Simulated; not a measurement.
A calculation on wurtzite AlN returned lattice constant a 3.107 Å, lattice parameter c 4.975 Å, cohesive energy 6.03 eV/atom.

For reference: lattice constant a 3.111 Å (measured, low temperature, extrapolated to low temperature; as tabulated in arXiv:1206.3780); lattice parameter c 4.979 Å (measured, low temperature, extrapolated to low temperature; as tabulated in arXiv:1206.3780); cohesive energy 5.85 ± 0.03 eV/atom (worked out here from tabulated enthalpies at 298 K, copied from a table, unchecked, brought to a static lattice with a Debye model, atoms in their spin–orbit ground levels; inputs from the CRC Handbook).

### Question
Which level of theory produced these numbers?
A) Hartree–Fock
B) BLYP
C) PBEsol-D3(BJ)
D) PBE-D4

### Answer
D, PBE-D4

The others give: Hartree–Fock 3.100 Å, 4.969 Å, 3.91 eV/atom; PBEsol-D3(BJ) 3.097 Å, 4.950 Å, 6.32 eV/atom; BLYP 3.142 Å, 5.053 Å, 5.37 eV/atom.

Unless a cell is named, each level is at its own relaxed cell (BLYP 10.80, Hartree–Fock 10.34, PBE-D4 10.40, PBEsol-D3(BJ) 10.28 Å³/atom).

The program's density-functional and Hartree–Fock values are scalar-relativistic unless marked +SOC, with PAW data made under PBE.
